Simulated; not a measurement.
# TlCl, first-principles data

TlCl:
```xyz
2
Lattice="3.6942 0.0000 0.0000 0.0000 3.6942 0.0000 0.0000 0.0000 3.6942" Properties=species:S:1:pos:R:3 pbc="T T T"
Tl     0.0000     0.0000     0.0000
Cl     1.8471     1.8471     1.8471
```

Space group Pm-3m (No. 221), CsCl type; conventional cell a = b = c = 3.694 Å, α = β = γ = 90.00°.

Method: plane-wave PAW LDA. Geometry: relaxed at this level of theory. Other levels are named where they apply.

Cell and energy:

| Item | Value |
|---|---|
| Volume per atom | 25.21 Å³ |
| Density | 7.90 g/cm³ |
| Formation energy from the elements (no fitted shifts) | -0.90 eV/atom |

Electronic structure:

| Property | Result |
|---|---|
| Band gap | 1.57 eV (direct) |
| Valence-band maximum | at X |
| Conduction-band minimum | at X (3 equivalent valleys) |
| Electron effective mass | 0.12, 0.25, 0.25 mₑ (principal values) |
| Electron effective mass with spin–orbit coupling | 0.26 mₑ (isotropic) |
| Hole effective mass | 0.17, 0.50, 0.50 mₑ (principal values) |
| Hole effective mass with spin–orbit coupling | 0.16, 0.48, 0.48 mₑ (principal values) |
| HSE06 gap on the LDA cell | 2.46 eV |
| Gap with spin–orbit coupling | 0.89 eV |

Mechanics:

| Quantity | Result |
|---|---|
| Bulk modulus (Birch–Murnaghan fit) | 37.6 GPa |
| Pressure derivative B′ | 5.1 |
| Elastic constants (relaxed ions, GPa) | C11 = 55.0, C12 = 28.9, C44 = 14.6 |
| Mechanical stability | stable (all eigenvalues of C positive) |
| Hill bulk and shear moduli | 37.6 and 14.0 GPa |
| Young's modulus | 37.3 GPa |
| Poisson's ratio | 0.33 |
| Debye temperature from the elastic constants | 151 K |

Dielectric response:

| Property | Value |
|---|---|
| Electronic dielectric constant ε∞ (DFPT) | 6.34 |
| Born charges (a third of the trace) | Tl +2.17, Cl -2.17 e |

Charges:

| Item | Result |
|---|---|
| Bader charges | Tl +0.65, Cl -0.65 e |

Measured values beside these (the calculation is for a static lattice, so differences also hold thermal and zero-point effects unless the basis says static lattice):

| quantity | measured | LDA | basis and source |
|---|---|---|---|
| ε∞ | 4.76 | 6.34 | room temperature; 300 K; as given in arXiv:1907.03971 |
| ΔH_f (eV/atom) | -1.06 | -0.90 | room temperature; 298 K; as given in Amanda Wang, Ryan Kingsbury, Matthew McDermott et al., Scientific Reports (2021), doi:10.1038/s41598-021-94550-5 |

The LDA relaxation kept the symmetry of its start. The references are the lowest solids computed at this level, not always the standard phases (solids in place of the gases). Scalar-relativistic: spin–orbit coupling is off unless named, which matters more the heavier the elements.

Potentials: the later of the program's two PAW sets.
